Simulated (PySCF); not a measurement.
**CHO+ (SMILES C#[O+]) at B3LYP/STO-3G**

What is the vertical singlet–triplet gap of CHO+ at B3LYP/STO-3G? The job is set up through a Python script.

Program for the calculation: PySCF 2.14.0.

14 further runs of the same task are left out: 6 that didn't finish, 8 set aside as unsound or not needed.

### Step 1. The structure to begin with

CHO+: 3 atoms, total charge +1, spin state singlet. As SMILES, `C#[O+]`. The coordinates come from a GFN2-xTB relaxation.

Bond lengths: C1–O2 1.091 Å, C1–H3 1.098 Å. Angles: O2–C1–H3 179.9°.

### Step 2. A single-point energy at B3LYP/STO-3G

input.py

```python
from pyscf import gto, dft

system = gto.M(
    atom='''
C      0.000660     0.002380     0.000800
O      0.164200     1.060720     0.207090
H     -0.164860    -1.063100    -0.207890
''',
    verbose=3,
    charge=1,
    max_memory=1860,
    spin=0,
    basis='sto-3g',
)

myscf = dft.RKS(system)
myscf.xc = 'b3lyp'
myscf.conv_tol = 1e-10
myscf.grids.level = 5
myscf.kernel()
if not myscf.converged:
    myscf = myscf.newton().run(myscf.mo_coeff, myscf.mo_occ)

energy = myscf.e_tot
print('E(%s) = %.9f' % ('B3LYP', energy))
```

On the command line:

```bash
$ OMP_NUM_THREADS=1 python input.py
```

Output:

```text
converged SCF energy = -112.031112162848
E(B3LYP) = -112.031112163
```

It took 1.4 s on 1 thread of Arm Neoverse V2, shared host; peak memory 0.15 GiB.

### Step 3. The triplet at the same level

job.py

```python
from pyscf import gto, dft

mol = gto.Mole()
mol.atom = [
    ('C', (0.000660, 0.002380, 0.000800)),
    ('O', (0.164200, 1.060720, 0.207090)),
    ('H', (-0.164860, -1.063100, -0.207890)),
]
mol.verbose = 4
mol.max_memory = 1860
mol.spin = 2
mol.charge = 1
mol.basis = 'sto-3g'
mol.build()

calc0 = dft.UKS(mol, xc='b3lyp')
calc0.conv_tol = 1e-10
calc0.grids.level = 5
calc0.kernel()
if not calc0.converged:
    calc0 = calc0.newton().run(calc0.mo_coeff, calc0.mo_occ)

e_tot = calc0.e_tot
print('E(%s) = %.9f' % ('B3LYP', e_tot))
```

On the command line:

```bash
$ OMP_NUM_THREADS=1 python job.py
```

Output:

```text
PySCF version 2.14.0

[INPUT] num. atoms = 3
[INPUT] num. electrons = 14
[INPUT] charge = 1
[INPUT] spin (= nelec alpha-beta = 2S) = 2
[INPUT] symmetry False subgroup None
[INPUT] Mole.unit = angstrom
[INPUT] Symbol           X                Y                Z      unit          X                Y                Z       unit  Magmom
[INPUT]  1 C      0.000660000000   0.002380000000   0.000800000000 AA    0.001247219242   0.004497548176   0.001511780900 Bohr   0.0
[INPUT]  2 O      0.164200000000   1.060720000000   0.207090000000 AA    0.310293029654   2.004470294849   0.391343383136 Bohr   0.0
[INPUT]  3 H     -0.164860000000  -1.063100000000  -0.207890000000 AA   -0.311540248896  -2.008967843025  -0.392855164036 Bohr   0.0

nuclear repulsion = 28.1156751323038
number of shells = 7
number of NR pGTOs = 33
number of NR cGTOs = 11
basis = sto-3g
ecp = {}

******** <class 'pyscf.dft.uks.UKS'> ********
method = UKS
initial guess = minao
damping factor = 0
level_shift factor = 0
DIIS = <class 'pyscf.scf.diis.CDIIS'>
diis_start_cycle = 1
diis_space = 8
diis_damp = 0
SCF conv_tol = 1e-10
SCF conv_tol_grad = None
SCF max_cycles = 50
direct_scf = True
direct_scf_tol = 1e-13
number electrons alpha = 8  beta = 6
XC library pyscf.dft.libxc version 7.0.0
    S. Lehtola, C. Steigemann, M. J.T. Oliveira, and M. A.L. Marques.,  SoftwareX 7, 1–5 (2018)
XC functionals = b3lyp
    P. J. Stephens, F. J. Devlin, C. F. Chabalowski, and M. J. Frisch.,  J. Phys. Chem. 98, 11623 (1994)
radial grids:
    Treutler-Ahlrichs [JCP 102, 346 (1995); DOI:10.1063/1.469408] (M4) radial grids

becke partition: Becke, JCP 88, 2547 (1988); DOI:10.1063/1.454033
pruning grids: <function nwchem_prune>
grids dens level: 5
symmetrized grids: False
atomic radii adjust function: <function treutler_atomic_radii_adjust>
small_rho_cutoff = 0
Set gradient conv threshold to 1e-05
tot grids = 109496
init E= -112.72861574793

[... the frontier-level lines of each cycle are left out ...]



cycle= 1 E= -111.686936987643  delta_E= 1.04  |g|= 0.151  |ddm|= 1.99


cycle= 2 E= -111.692818201952  delta_E= -0.00588  |g|= 0.137  |ddm|= 0.402


cycle= 3 E= -111.70385548439  delta_E= -0.011  |g|= 0.0207  |ddm|= 0.182


cycle= 4 E= -111.704172351493  delta_E= -0.000317  |g|= 0.00291  |ddm|= 0.0325


cycle= 5 E= -111.704184948059  delta_E= -1.26e-05  |g|= 0.000749  |ddm|= 0.00888


cycle= 6 E= -111.704186643073  delta_E= -1.7e-06  |g|= 0.00012  |ddm|= 0.0046


cycle= 7 E= -111.704186767205  delta_E= -1.24e-07  |g|= 4.2e-05  |ddm|= 0.00137


cycle= 8 E= -111.704186785899  delta_E= -1.87e-08  |g|= 4.98e-06  |ddm|= 0.000718


cycle= 9 E= -111.704186786112  delta_E= -2.13e-10  |g|= 1.79e-06  |ddm|= 6.41e-05


cycle= 10 E= -111.704186786141  delta_E= -2.91e-11  |g|= 5.71e-07  |ddm|= 2.05e-05


Extra cycle  E= -111.704186786144  delta_E= -2.7e-12  |g|= 4.01e-07  |ddm|= 4.14e-06
converged SCF energy = -111.704186786144  <S^2> = 2.0039595  2S+1 = 3.0026385
E(B3LYP) = -111.704186786
```

It took 2.4 s on 1 thread of Arm Neoverse V2, shared host; peak memory 0.16 GiB.

### Step 4. Results

Level: B3LYP/STO-3G.

| quantity | value |
| --- | --- |
| singlet: total energy | -112.03111 Eh |
| singlet: HOMO energy | -23.20 eV |
| singlet: LUMO energy | -9.91 eV |
| singlet: HOMO–LUMO gap | 13.29 eV |
| triplet: total energy | -111.70419 Eh |
| triplet: HOMO energy (highest over α and β) | -14.19 eV |
| triplet: ⟨S²⟩ | 2.004 |
| vertical energy of the triplet above the singlet | 8.896 eV |

**Reading.** At this shape the triplet lies 8.90 eV (205 kcal/mol) above the singlet. In a minimal basis such a difference can be off by several eV, whatever the method.
